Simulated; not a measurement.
# BeMgH (doublet): wave-function methods side by side at distance Mg2–H3 = 1.724 Å, cc-pVDZ

How much of the correlation energy of BeMgH (doublet) does each wave-function method recover here?

Method: cc-pVDZ, core rule «outside noble gas», up to 6 orbitals frozen; program: unnamed code, Gaussian basis.

To be run: UHF; CCSD(T) on ROHF; CCSD(T) on UHF; BCCD(T) on ROHF; CISD; CCSDT(Q) on ROHF; CCSDT(Q) on UHF; CASSCF and MRCISD+Q, 3 electrons in 3 orbitals; CASSCF and NEVPT2, 3 electrons in 3 orbitals; Full CI.

33 further runs of the same task are left out: 12 for a known fault of the program, 14 that didn't finish, 7 set aside as unsound or not needed.

### 1 What is computed

The geometry derives from a PBE0/def2-TZVP stationary point (not a proven minimum). One bond is set to the value named and the two fragments are kept rigid.

3 atoms, charge 0, spin multiplicity 2.

Atoms are counted from 1 here; the program's logs count them from 0.

Bond lengths: Mg2–H3 1.724 Å.

In the tables R marks a restricted open-shell determinant and U an unrestricted one; 'pair' is the active space of 3 electrons in 3 orbitals; energies count from the table's Hartree-Fock row.

### 2 UHF

The input, in.yaml:

```yaml
crystal:
  periodic: [false, false, false]
  atoms:
    - {symbol: Be, position_ang: [0.000000, 0.000000, 2.297743]}
    - {symbol: Mg, position_ang: [0.000000, 0.000000, -0.286971]}
    - {symbol: H, position_ang: [0.000000, 0.000000, -2.010772]}
basis:
  gaussian: {orbitals: cc-pVDZ}
magnetization: {spin_polarized: true, initial_magnetization: 1}
hamiltonian: {xc: hf}
output: {orbitals: {seedname: orbitals}}
```

Run with:

```
$ dft run in.yaml --threads 1 --pin off --events-out ev --progress --plain --max-ram 2393MiB
```

What it wrote:

```text
Functional definition: HF
  name "HF"
  cite "Fock, Z. Phys. 61, 126 (1930) doi:10.1007/BF01340294"
  parent pbe
  exchange = exact_x
  correlation = 0
336 factors; integrals over basis functions are off by at most 9.9e-4 eV
mean field evaluation 1: about -5842.0388 eV, gradient 5.7e0 eV
mean field evaluation 2: about -5842.0814 eV, gradient 5.8e0 eV
mean field evaluation 4: about -5843.2481 eV, gradient 1.8e0 eV
mean field evaluation 8: about -5843.4514 eV, gradient 3.7e-1 eV
mean field evaluation 16: about -5838.3084 eV, gradient 9.2e0 eV
mean field evaluation 32: about -5841.5854 eV, gradient 4.9e0 eV
mean field evaluation 64: about -5841.3864 eV, gradient 5.1e0 eV
mean field -5843.46122047 eV, -214.7432390119 hartree, gradient 4.9e-5 eV, S^2 0.767556; 0 other end points of the search recorded, 0 dependent functions left out
reference -5843.46122047 eV, -214.7432390119 hartree; 9, 8 occupied and 28, 29 virtual orbitals, 336 factors
Total energy: -5843.46122047 eV, -214.7432390119 hartree
```

It took 0.37 s on 1 thread of AMD EPYC 7B13, shared host.

From the report: ⟨S²⟩ of the determinant 0.768 (pure doublet: 0.75).

### 3 CCSD(T) on ROHF

in.yaml: that of step 2 with these lines changed.

```diff
@@ -8,4 +8,4 @@
   gaussian: {orbitals: cc-pVDZ}
-magnetization: {spin_polarized: true, initial_magnetization: 1}
-hamiltonian: {xc: hf}
-output: {orbitals: {seedname: orbitals}}
+magnetization: {spin_polarized: false, initial_magnetization: 1}
+correlation: {method: ccsd_t, electrons: outside_noble_gas}
+output: {forces: true}
```

Same command.

What it wrote, shortened:

```text
Functional definition: HF
  name "HF"
  cite "Fock, Z. Phys. 61, 126 (1930) doi:10.1007/BF01340294"
  parent pbe
[...]
336 factors; integrals over basis functions are off by at most 9.9e-4 eV
[...]
mean field -5843.41065454 eV, -214.7413807484 hartree, gradient 2.4e-6 eV, S^2 0.750000; 9 other end points of the search recorded, 0 dependent functions left out
[...]
determinant -5843.41065454 eV, -214.7413807484 hartree, with singles and doubles -5845.56040649 eV, -214.8203826755 hartree
determinant -5842.24771299 eV, -214.6986434346 hartree, with singles and doubles -5844.57661681 eV, -214.7842290715 hartree
6 core orbitals not correlated: weight in the atoms' cores, before any rotation towards them, 1.000 or more for the frozen orbitals, at most 0.000 for the correlated occupied ones
reference -5843.41065454 eV, -214.7413807484 hartree; 3, 2 occupied and 28, 29 virtual orbitals, 336 factors
second order -1.44827803 eV of doubles, -0.02046682 eV of singles
cycle   1  -2.11206787 eV  change   -4.9e-2 eV  update   2.3e-2
[...]
cycle  14  -2.12547929 eV  change    1.1e-7 eV  update   2.9e-7
perturbative correction -0.04252299 eV, -0.0015626912 hartree
[...]
Total energy: -5845.57865683 eV, -214.8210533629 hartree
Atom 0 at     0.000000     0.000000     2.297743 Å, force    -0.000000     0.000000     0.027314 eV/Å
Atom 1 at     0.000000     0.000000    -0.286971 Å, force     0.000000    -0.000000    -0.018520 eV/Å
Atom 2 at     0.000000     0.000000    -2.010772 Å, force    -0.000000    -0.000000    -0.008793 eV/Å
Dipole moment:    -0.000000    -0.000000     0.031587 e Å
```

Wall time 1.7 s (1 thread of AMD EPYC 7B13, shared host).

From the report: correlation -2.1680 eV; T1 0.040; largest double amplitude 0.06.

### 4 CCSD(T) on UHF

in.yaml: that of step 3 with these lines changed.

```diff
@@ -8,3 +8,3 @@
   gaussian: {orbitals: cc-pVDZ}
-magnetization: {spin_polarized: false, initial_magnetization: 1}
+magnetization: {spin_polarized: true, initial_magnetization: 1}
 correlation: {method: ccsd_t, electrons: outside_noble_gas}
```

Launched as before.

What it wrote, shortened:

```text
Functional definition: HF
  name "HF"
  cite "Fock, Z. Phys. 61, 126 (1930) doi:10.1007/BF01340294"
  parent pbe
[...]
336 factors; integrals over basis functions are off by at most 9.9e-4 eV
[...]
mean field -5843.46122047 eV, -214.7432390119 hartree, gradient 2.4e-6 eV, S^2 0.767555; 9 other end points of the search recorded, 0 dependent functions left out
determinant -5843.46122047 eV, -214.7432390119 hartree, with singles and doubles -5845.57001403 eV, -214.8207357461 hartree
determinant -5842.43433940 eV, -214.7055018288 hartree, with singles and doubles -5844.51515256 eV, -214.7819703020 hartree
6 core orbitals not correlated: weight in the atoms' cores, before any rotation towards them, 1.000 or more for the frozen orbitals, at most 0.000 for the correlated occupied ones
reference -5843.46122047 eV, -214.7432390119 hartree; 3, 2 occupied and 28, 29 virtual orbitals, 336 factors
second order -1.43267697 eV of doubles, -0.00000000 eV of singles
cycle   1  -2.07102610 eV  change   -4.6e-2 eV  update   2.0e-2
[...]
cycle  14  -2.08015027 eV  change    8.6e-8 eV  update   2.6e-7
perturbative correction -0.03874816 eV, -0.0014239687 hartree
[...]
Total energy: -5845.58011890 eV, -214.8211070930 hartree
Atom 0 at     0.000000     0.000000     2.297743 Å, force     0.000000    -0.000000     0.031258 eV/Å
Atom 1 at     0.000000     0.000000    -0.286971 Å, force     0.000000     0.000000    -0.021401 eV/Å
Atom 2 at     0.000000     0.000000    -2.010772 Å, force     0.000000     0.000000    -0.009856 eV/Å
Dipole moment:     0.000000    -0.000000     0.032132 e Å
```

Run time: 1.4 s. Hardware: 1 thread of AMD EPYC 7B13, shared host.

From the report: ⟨S²⟩ of the determinant 0.768 (pure doublet: 0.75); correlation -2.1189 eV; T1 0.026; largest double amplitude 0.06.

### 5 BCCD(T) on ROHF

in.yaml: that of step 4 with these lines changed.

```diff
@@ -8,4 +8,3 @@
   gaussian: {orbitals: cc-pVDZ}
-magnetization: {spin_polarized: true, initial_magnetization: 1}
-correlation: {method: ccsd_t, electrons: outside_noble_gas}
-output: {forces: true}
+magnetization: {spin_polarized: false, initial_magnetization: 1}
+correlation: {method: bccd_t, electrons: outside_noble_gas}
```

The command is unchanged.

What it wrote, shortened:

```text
Functional definition: HF
  name "HF"
  cite "Fock, Z. Phys. 61, 126 (1930) doi:10.1007/BF01340294"
  parent pbe
[...]
336 factors; integrals over basis functions are off by at most 9.9e-4 eV
[...]
mean field -5843.41065454 eV, -214.7413807484 hartree, gradient 2.4e-6 eV, S^2 0.750000; 9 other end points of the search recorded, 0 dependent functions left out
[...]
determinant -5843.41065454 eV, -214.7413807484 hartree, with singles and doubles -5845.56040649 eV, -214.8203826755 hartree
determinant -5842.24771299 eV, -214.6986434346 hartree, with singles and doubles -5844.57661681 eV, -214.7842290715 hartree
6 core orbitals not correlated: weight in the atoms' cores, before any rotation towards them, 1.000 or more for the frozen orbitals, at most 0.000 for the correlated occupied ones
reference -5843.41065454 eV, -214.7413807484 hartree; 3, 2 occupied and 28, 29 virtual orbitals, 336 factors
second order -1.44827803 eV of doubles, -0.02046682 eV of singles
cycle   1  -2.12308506 eV  change   -6.0e-2 eV  update   2.5e-2
[...]
cycle  11  -2.12970076 eV  change   -1.3e-6 eV  update   6.1e-6
perturbative correction -0.04004268 eV, -0.0014715412 hartree
Total energy: -5845.58039798 eV, -214.8211173491 hartree
```

It took 1.2 s on 1 thread of AMD EPYC 7B13, shared host.

From the report: correlation -2.1697 eV; largest double amplitude 0.06.

### 6 CISD

in.yaml: that of step 5 with these lines changed.

```diff
@@ -9,2 +9,2 @@
 magnetization: {spin_polarized: false, initial_magnetization: 1}
-correlation: {method: bccd_t, electrons: outside_noble_gas}
+correlation: {active_space: {ras: {orbitals: [2, 1, 28], electrons: 5, max_holes: 2, max_particles: 2}, fixed_orbitals: true}}
```

Same command.

What it wrote:

```text
Functional definition: HF
  name "HF"
  cite "Fock, Z. Phys. 61, 126 (1930) doi:10.1007/BF01340294"
  parent pbe
  exchange = exact_x
  correlation = 0
336 factors; integrals over basis functions are off by at most 9.9e-4 eV
mean field evaluation 1: about -5842.0832 eV, gradient 6.2e0 eV
mean field evaluation 2: about -5842.1273 eV, gradient 6.3e0 eV
mean field evaluation 4: about -5843.2041 eV, gradient 1.7e0 eV
mean field evaluation 8: about -5843.3685 eV, gradient 8.9e-1 eV
mean field evaluation 16: about -5843.4107 eV, gradient 8.6e-7 eV
mean field evaluation 32: about -5842.3404 eV, gradient 7.0e-1 eV
mean field evaluation 64: about -5842.2477 eV, gradient 8.3e-7 eV
mean field -5843.41065454 eV, -214.7413807484 hartree, gradient 2.4e-6 eV, S^2 0.750000; 9 other end points of the search recorded, 0 dependent functions left out
reference -5843.41065454 eV, -214.7413807484 hartree; 9, 8 occupied and 28, 29 virtual orbitals, 336 factors
state -5845.44953752 eV, -214.8163083160 hartree
Total energy: -5845.44953752 eV, -214.8163083160 hartree
```

Run time: 0.66 s. Hardware: 1 thread of AMD EPYC 7B13, shared host.

From the report: 2,741 determinants.

### 7 CCSDT(Q) on ROHF

in.yaml: that of step 6 with these lines changed.

```diff
@@ -9,2 +9,2 @@
 magnetization: {spin_polarized: false, initial_magnetization: 1}
-correlation: {active_space: {ras: {orbitals: [2, 1, 28], electrons: 5, max_holes: 2, max_particles: 2}, fixed_orbitals: true}}
+correlation: {method: ccsdt_q, electrons: outside_noble_gas}
```

Launched as before.

What it wrote, shortened:

```text
Functional definition: HF
  name "HF"
  cite "Fock, Z. Phys. 61, 126 (1930) doi:10.1007/BF01340294"
  parent pbe
[...]
656 factors; integrals over basis functions are off by at most 2.5e-7 eV
[...]
mean field -5843.41072843 eV, -214.7413834639 hartree, gradient 4.4e-6 eV, S^2 0.750000; 9 other end points of the search recorded, 0 dependent functions left out
[...]
determinant -5843.41072843 eV, -214.7413834639 hartree, with singles and doubles -5845.56050463 eV, -214.8203862820 hartree
determinant -5842.24778766 eV, -214.6986461786 hartree, with singles and doubles -5844.57672305 eV, -214.7842329756 hartree
6 core orbitals not correlated: weight in the atoms' cores, before any rotation towards them, 1.000 or more for the frozen orbitals, at most 0.000 for the correlated occupied ones
reference -5843.41072843 eV, -214.7413834639 hartree; 3, 2 occupied and 28, 29 virtual orbitals, 656 factors
second order -1.44831025 eV of doubles, -0.02046648 eV of singles
cycle   1  -1.86398445 eV  change   -3.9e-1 eV  update   7.3e-2
[...]
cycle  17  -2.18753471 eV  change    1.5e-7 eV  update   5.2e-7
perturbative correction -0.00136065 eV, -0.0000500031 hartree
Total energy: -5845.59962379 eV, -214.8218238846 hartree
```

Wall time 3.6 s (1 thread of AMD EPYC 7B13, shared host).

From the report: correlation -2.1889 eV; T1 0.044; largest double amplitude 0.06.

[end of part 1 of 2]
